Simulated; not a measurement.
GaSb:
```cif
data_Ga4Sb4
_chemical_formula_sum 'Ga4 Sb4'
_space_group_name_H-M_alt 'F-43m'
_space_group_IT_number 216
_space_group_name_Hall 'F -4 2 3'
_cell_length_a 6.11198
_cell_length_b 6.11198
_cell_length_c 6.11198
_cell_angle_alpha 90.000
_cell_angle_beta 90.000
_cell_angle_gamma 90.000
loop_
_atom_site_label
_atom_site_type_symbol
_atom_site_symmetry_multiplicity
_atom_site_Wyckoff_symbol
_atom_site_fract_x
_atom_site_fract_y
_atom_site_fract_z
_atom_site_occupancy
Ga1 Ga 4 a 0.00000 0.00000 0.00000 1
Sb1 Sb 4 d 0.75000 0.75000 0.75000 1
```
(The calculation used a cell of 2 atoms; values per cell refer to that cell.)

Relaxed with PBEsol.

Which orbitals make up the states near the Fermi level in PBEsol (plane waves, PAW)?

Within 0.5 eV of the Fermi level: Sb 5p 70 %, Ga 4p 25 %. Projections are on Löwdin-orthogonalised atomic valence shells; empty p or d shells of many metals are not among them.

Tabulate the density of states.

States/eV per cell of 2 atoms, in 0.25 eV bins, energy from the Fermi level.

```tsv
E (eV)	total	Sb 5p	Ga 4p	Ga 4s
-7.85	0.00	0.00	0.00	0.00
-7.60	0.00	0.00	0.00	0.00
-7.35	0.00	0.00	0.00	0.00
-7.10	0.00	0.00	0.00	0.00
-6.85	0.20	0.08	0.00	0.12
-6.60	1.22	0.47	0.03	0.67
-6.35	1.84	0.70	0.19	0.81
-6.10	1.01	0.38	0.11	0.41
-5.85	0.70	0.26	0.08	0.27
-5.60	0.53	0.20	0.06	0.20
-5.35	0.43	0.16	0.05	0.15
-5.10	0.35	0.13	0.04	0.12
-4.85	0.30	0.11	0.03	0.10
-4.60	0.25	0.09	0.03	0.08
-4.35	0.21	0.08	0.02	0.07
-4.10	0.18	0.07	0.02	0.06
-3.85	0.18	0.07	0.03	0.05
-3.60	1.22	0.66	0.47	0.05
-3.35	1.34	0.73	0.51	0.06
-3.10	1.19	0.64	0.44	0.06
-2.85	1.31	0.72	0.49	0.06
-2.60	1.69	0.95	0.64	0.06
-2.35	1.68	0.97	0.62	0.05
-2.10	1.59	0.94	0.58	0.04
-1.85	1.51	0.91	0.53	0.04
-1.60	1.42	0.88	0.49	0.03
-1.35	1.36	0.87	0.45	0.02
-1.10	0.98	0.64	0.31	0.01
-0.85	0.60	0.40	0.18	0.01
-0.60	0.40	0.28	0.11	0.00
-0.35	0.24	0.17	0.06	0.00
-0.10	0.06	0.05	0.01	0.00
0.15	0.00	0.00	0.00	0.00
0.40	0.02	0.00	0.00	0.01
0.65	0.12	0.03	0.03	0.04
0.90	0.39	0.12	0.08	0.11
1.15	0.81	0.26	0.19	0.21
1.40	1.26	0.41	0.34	0.29
1.65	2.08	0.73	0.55	0.46
1.90	1.68	0.58	0.46	0.35
2.15	1.08	0.37	0.29	0.21
2.40	0.81	0.26	0.24	0.14
2.65	1.08	0.24	0.47	0.12
2.90	1.01	0.22	0.50	0.09
3.15	0.98	0.22	0.53	0.06
3.40	1.83	0.45	0.99	0.07
3.65	1.82	0.47	0.94	0.06
3.90	1.36	0.37	0.69	0.05
4.15	1.23	0.35	0.59	0.05
4.40	1.60	0.45	0.69	0.05
4.65	1.78	0.48	0.74	0.05
```

Symmetry was held in the PBEsol relaxation. The measured gap is 0.84 eV (E0, Γ; static lattice; as given in arXiv:2302.06325), which this level misses. Scalar-relativistic: spin–orbit coupling is off unless named, which matters more the heavier the elements.

Potentials: the earlier of the program's two PAW sets. The files were generated under PBE; for other functionals the program regenerates the frozen cores, and for LDA and PBEsol the local potential too.
